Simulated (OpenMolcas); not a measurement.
# C2H4F2 (1,1-difluoroethane) at HF/ANO-R2 (sfX2C)

Aim: the energy change on altering one bond length of C2H4F2 (1,1-difluoroethane) at HF/ANO-R2 (sfX2C), from 2 runs. 

The calculation is run with OpenMolcas 26.06.

**Measured values to compare with.**

NIST CCCBDB quotes, for the gas: dipole moment 2.27 D.

The runs below are set against these values where they give the same quantity.

### Step 1. The structure to begin with

C2H4F2: 8 atoms, total charge 0, spin state singlet. SMILES: `CC(F)F`. Geometry: relaxed at PBE0-D4/def2-TZVP.

Bond lengths: C1–C2 1.497 Å, C2–F3 1.361 Å, C2–F4 1.361 Å, C1–H5 1.091 Å, C1–H6 1.091 Å, C1–H7 1.090 Å, C2–H8 1.095 Å. Some angles: C1–C2–F3 110.3°, C1–C2–F4 110.3°, F3–C2–F4 107.0°, C1–C2–H8 114.0°, F3–C2–H8 107.5°, F4–C2–H8 107.5°, C2–C1–H5 109.4°, C2–C1–H6 109.9°, C2–C1–H7 109.9°, H5–C1–H6 109.3°.

### Step 2. A single-point energy at HF/ANO-R2 (sfX2C)

job.input

```
* C2H4F2 Hartree-Fock

&gateway
 coord
 8
 bohr
 C      0.00623610     1.46945103     0.04403062
 C     -0.09826576    -1.35720130    -0.01549575
 F      1.74894153    -2.34968546     1.47228562
 F      0.31785193    -2.21494799    -2.40354266
 H      1.85457722     2.10118648    -0.61491688
 H     -0.29706495     2.14068175     1.96871668
 H     -1.45697884     2.24990792    -1.17918910
 H     -1.90125345    -2.14748477     0.62266476
 basis=ANO-R2
 group=NoSym

&seward

&scf
 prorbitals=1 1
```

The run is started by

```sh
$ export MOLCAS_MEM=1860
$ pymolcas job.input > job.log
```

The log of the run:

```text
--- Start Module: gateway ---
[...]
--- Stop Module: gateway /rc=_RC_ALL_IS_WELL_ ---
--- Start Module: seward ---
[...]
      Basis functions          188
--- Stop Module: seward /rc=_RC_ALL_IS_WELL_ ---
[...]
--- Start Module: scf ---
[...]
       Convergence after  10 Iterations
[...]
::    Total SCF energy                               -277.2780618870
[...]
      Total spin, S                                     0.0000000000
[...]
      Total electronic charge=   34.000000
      Total            charge=   -0.000000
[...]
      Dipole Moment (debye):
      Origin of the operator (angstrom)=    0.2913   -0.6491   -0.1326
                   X= -1.6125E+00               Y=  1.7589E+00               Z=  6.5699E-01           Total=  2.4750E+00
      Quadrupole Moment (debye*angstrom):
[...]
--- Stop Module: scf /rc=_RC_ALL_IS_WELL_ ---
[...]
```

It took 2.4 min on 1 thread of Intel Xeon Platinum 8259CL at 2.50GHz (Skylake/Cascade Lake), shared host; peak memory 1.8 GiB.

### Step 3. The distorted shape

job.inp

```
&GATEWAY
Coord
8
bohr
C     -0.91740534     1.96571390    -0.69989031
C     -1.02190720    -0.86093844    -0.75941668
F      1.74894153    -2.34968546     1.47228562
F     -0.60578950    -1.71868512    -3.14746358
H      0.93093578     2.59744935    -1.35883781
H     -1.22070638     2.63694462     1.22479575
H     -2.38062028     2.74617079    -1.92311003
H     -2.82489489    -1.65122190    -0.12125617
Basis = ANO-R2
Group = NoSym
&SEWARD
&SCF
PrOrbitals = 1 1
```

The run is started by

```sh
$ export MOLCAS_MEM=1860
$ pymolcas job.inp > job.log
```

The log of the run:

```text
--- Start Module: gateway ---
[...]
--- Stop Module: gateway /rc=_RC_ALL_IS_WELL_ ---
--- Start Module: seward ---
[...]
      Basis functions          188
--- Stop Module: seward /rc=_RC_ALL_IS_WELL_ ---
[...]
--- Start Module: scf ---
[...]
       Convergence after  13 Iterations
[...]
::    Total SCF energy                               -277.1520855941
[...]
      Total spin, S                                     0.0000000000
[...]
      Total electronic charge=   34.000000
      Total            charge=   -0.000000
[...]
      Dipole Moment (debye):
      Origin of the operator (angstrom)=   -0.0568   -0.4621   -0.4130
                   X= -4.2531E+00               Y=  3.5944E+00               Z= -1.7136E+00           Total=  5.8262E+00
      Quadrupole Moment (debye*angstrom):
[...]
--- Stop Module: scf /rc=_RC_ALL_IS_WELL_ ---
[...]
```

Run time: 2.7 min. Hardware: 1 thread of Intel Xeon Platinum 8259CL at 2.50GHz (Skylake/Cascade Lake), shared host; peak memory 1.8 GiB.

### Step 4. Results

At HF/ANO-R2 (sfX2C):

```
                                                         quantity          value
                                        first shape: total energy  -277.27806 Eh
                                       first shape: dipole moment         2.47 D
                                         first shape: HOMO energy      -14.02 eV
                                         first shape: LUMO energy        2.05 eV
                                       first shape: HOMO–LUMO gap       16.07 eV
                                    distorted shape: total energy  -277.15209 Eh
                                   distorted shape: dipole moment         5.83 D
                                     distorted shape: HOMO energy      -13.35 eV
                                     distorted shape: LUMO energy        1.45 eV
                                   distorted shape: HOMO–LUMO gap       14.81 eV
energy change with the C2–F3 bond stretched from 1.361 to 2.041 Å       3.428 eV
```

In words: With the C2–F3 bond stretched from 1.361 to 2.041 Å the energy rises by 3.43 eV (79 kcal/mol). The first shape isn't relaxed at this level, so the change isn't measured from a minimum. Experiment gives 2.27 D for the dipole moment (NIST CCCBDB), so the computed value is 0.20 D (9 %) too high.
